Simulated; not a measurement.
# Property card for Cu

Cu:
```
CELL_PARAMETERS angstrom
      0.00000     1.78164     1.78164
      1.78164     0.00000     1.78164
      1.78164     1.78164     0.00000
ATOMIC_POSITIONS crystal
  Cu 0.00000 0.00000 0.00000
```

Space group Fm-3m (No. 225), fcc (Cu type); conventional cell a = b = c = 3.5633 Å, α = β = γ = 90.00°.

Method: the unnamed program at the PBEsol level (PAW). Structure relaxed to zero pressure with the same functional. Other levels are named where they apply.

Cell and energy:

- Volume per atom: 11.31 Å³
- Density: 9.33 g/cm³

Electronic structure:

- Electronic character: metallic (no gap)
- Density of states at the Fermi level: 0.30 states/eV per atom (mean over ±0.08 eV)

Measured values beside these (the calculation is for a static lattice, so differences also hold thermal and zero-point effects unless the basis says static lattice):

| quantity | measured | PBEsol | basis and source |
|---|---|---|---|
| a (Å) | 3.595 | 3.563 | static lattice; 0 K; as given in Gábor I. Csonka, John P. Perdew, Adrienn Ruzsinszky et al., Physical Review B (2009), arXiv:0903.4037 |

The PBEsol relaxation kept the symmetry of its start. No spin polarisation was allowed.

Potentials: the earlier of the program's two PAW sets. The files were generated under PBE; for other functionals the program regenerates the frozen cores, and for LDA and PBEsol the local potential too.
